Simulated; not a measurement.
# Computed properties of Os

Os:
```xyz
2
Lattice="2.7337 0.0000 0.0000 -1.3669 2.3675 0.0000 0.0000 0.0000 4.3124" Properties=species:S:1:pos:R:3 pbc="T T T"
Os     0.0000     1.5783     3.2343
Os     1.3669     0.7892     1.0781
```

Space group P6_3/mmc (No. 194), hcp (Mg type); conventional cell a = 2.734 Å, b = 2.734 Å, c = 4.312 Å, α = 90.00°, β = 90.00°, γ = 120.00°.

Method: DFT-r²SCAN+D4 with PAW potentials. Geometry: relaxed at this level of theory. Other levels are named where they apply.

### Cell and energy

```json
{
  "volume_per_atom": "13.96 Å³",
  "density": "22.64 g/cm³"
}
```

### Electronic structure

```json
{
 "electronic_character": "metallic (no gap)",
 "Density of states at the Fermi level": "0.57 states/eV per atom (mean over ±0.08 eV)"
}
```

Measured values beside these (the calculation is for a static lattice, so differences also hold thermal and zero-point effects unless the basis says static lattice):

| quantity | measured | r²SCAN+D4 | basis and source |
|---|---|---|---|
| V (Å³/atom) | 13.85 | 13.96 | static lattice; 0 K; as given in K. Lejaeghere, V. Van Speybroeck, G. Van Oost et al., Critical reviews in solid state and materials sciences (2013), arXiv:1204.2733 |

The cell was relaxed with r²SCAN+D4 under the symmetry of its start. The run is not spin-polarised. The pairwise dispersion correction was not fitted to metals. Axis ratios of metals converge slowly with the k-mesh, so a and c are less sure than the volume. Scalar-relativistic: spin–orbit coupling is off unless named, which matters more the heavier the elements.

Potentials: the earlier of the program's two PAW sets. The files were generated under PBE; for other functionals the program regenerates the frozen cores, and for LDA and PBEsol the local potential too.
